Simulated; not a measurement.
Relaxed-ion elastic tensor of PbSe (rock salt, Fm-3m) in GPa (Voigt order), the unnamed program at the LDA level (PAW); density 8.62 g/cm³, 27.56 Å³ per atom.

```json
[
 {"": "1", "1": "151", "2": "12.1", "3": "12.1", "4": "0.0", "5": "0.0", "6": "0.0"},
 {"": "2", "1": "12.1", "2": "151", "3": "12.1", "4": "0.0", "5": "0.0", "6": "0.0"},
 {"": "3", "1": "12.1", "2": "12.1", "3": "151", "4": "0.0", "5": "0.0", "6": "0.0"},
 {"": "4", "1": "0.0", "2": "0.0", "3": "0.0", "4": "17.8", "5": "0.0", "6": "0.0"},
 {"": "5", "1": "0.0", "2": "0.0", "3": "0.0", "4": "0.0", "5": "17.8", "6": "0.0"},
 {"": "6", "1": "0.0", "2": "0.0", "3": "0.0", "4": "0.0", "5": "0.0", "6": "17.8"}
]
```

Question: Is the crystal mechanically stable?

Answer: Yes: the smallest eigenvalue of C is 17.8 GPa.

Question: Work out the Voigt, Reuss and Hill averages.

Answer: K_V = 58.3, K_R = 58.3, K_H = 58.3; G_V = 38.5, G_R = 25.4, G_H = 31.9 GPa.

Question: Give Young's modulus, Poisson's ratio, Pugh's ratio and the universal anisotropy index.

Answer: E = 9KG/(3K + G) = 81.0 GPa; ν = 0.27; K/G = 1.83 (near the Pugh limit of 1.75, no verdict); A_U = 5G_V/G_R + K_V/K_R − 6 = 2.58.

Question: Estimate the sound speeds and the Debye temperature.

Answer: v_l = √((K + 4G/3)/ρ) = 3420 m/s, v_t = √(G/ρ) = 1920 m/s, mean 2140 m/s; Θ = (h/k)(3n/4πV)^(1/3) v_m = 211 K.

Question: Give the Zener ratio and Young's modulus along [100], [110] and [111].

Answer: A = 2C44/(C11 − C12) = 0.26; 1/E = S11 − 2(S11 − S12 − S44/2)Γ with Γ = 0, 1/4, 1/3 gives 149, 58.4, 48.6 GPa.

Question: Solve the Christoffel equation for the three sound speeds along [100], [110], [111].

Answer: Eigenvalues of C_ijkl n_j n_l equal ρv². In km/s, slowest first: [100] 1.44, 1.44, 4.18; [110] 1.44, 2.84, 3.39; [111] 2.46, 2.46, 3.09.

The cell was relaxed with LDA under the symmetry of its start; of distortions, only those at the zone centre were tested. The measured gap is 0.27 eV (compiled measured gap; kind and temperature not stated; temperature not stated; as given in Manish Kothakonda, Aaron D. Kaplan, Eric B. Isaacs et al., ACS Materials Au (2022), arXiv:2208.02841), which this level misses. As this level gives no gap, shear constants depend on the k-mesh and smearing (Fermi–Dirac, 0.1 eV here). Scalar-relativistic: spin–orbit coupling is off unless named, which matters more the heavier the elements.

Potentials: the later of the program's two PAW sets.
